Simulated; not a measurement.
Rock-salt BaO was calculated with r²SCAN+SOC (plane waves, PAW).

Numerical settings: plane-wave cutoff 560 eV, 10×10×10 k mesh, Fermi–Dirac smearing 0.01 eV, PAW data made under PBE.

Pressure at four volumes; x = ln(V/21.295 Å³). One pressure is withheld.

```csv
V (Å³/atom),x,P (GPa)
20.017,-0.0619,5.40
21.295,0.0000,0.00
22.147,0.0392,-2.72
22.572,0.0582,?
```

Task: Pass a parabola P(x) through the three rows shown, estimate the bulk modulus and its pressure derivative near zero pressure, and predict the withheld pressure.

Result: Slopes between the rows: (0.00 − (5.40))/(0.0000 − (-0.0619)) = -87.24 and (-2.72 − (0.00))/(0.0392 − (0.0000)) = -69.39 GPa. Their difference over the span 0.1011 is c = 17.85/0.1011 = 176.6 GPa, so P(x) = 5.40 + (-87.24)(x − (-0.0619)) + 176.6 (x − (-0.0619))(x − (0.0000)). At the middle row B = −dP/dx = −[-87.24 + 176.6 × 0.0619] = 76.3 GPa, and B′ = dB/dP = 2c/B = 4.6. At x = 0.0582 the parabola gives -3.84 GPa; the run gives -3.87 GPa. The Birch–Murnaghan fit to the energies at all volumes has B0 = 75.8 GPa and B′ = 4.6.

Measured, for comparison: bulk modulus 74.1 GPa (300 K, no zero-point or thermal correction; as tabulated in Santana et al. (2016), arXiv:1608.06321). Computed (rounded) less measured: bulk modulus +2 %. A static lattice is as a rule a little smaller and stiffer than an uncorrected measurement, which narrows the difference in the bulk modulus and would widen misses of the other sign.
